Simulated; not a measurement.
PbO₂ (rutile): measured values beside static-lattice DFT from the program (plane waves, PAW), each functional on its own relaxed cell.

Basis and source of the measured values:
- a, c: room temperature; as given in Zenji Hiroi, Progress in Solid State Chemistry (2015), arXiv:1503.02262
- ΔH_f: room temperature; 298 K; as given in arXiv:1811.08952

```
quantity        measured  HSE06    PBE
--------------  --------  -----  -----
a (Å)                ___  4.976  5.081
c (Å)                ___  3.359  3.444
ΔH_f (eV/atom)       ___      –  -0.77
```

Q: Some entries are withheld; supply them.

A: 
- a (Å), measured: 4.958
- c (Å), measured: 3.388
- ΔH_f (eV/atom), measured: -0.95

Where the basis is not the static lattice, differences also hold thermal and zero-point effects, which the calculations leave out.

All cells were relaxed under the symmetry of their starts (and spin orders); stability against distortions was not tested throughout. Scalar-relativistic: spin–orbit coupling is off unless named, which matters more the heavier the elements.

Potentials: the later of the program's two PAW sets.

The program is a plane-wave DFT code.

Formation energies count from the lowest solids of the elements computed at the same level, not from gases.
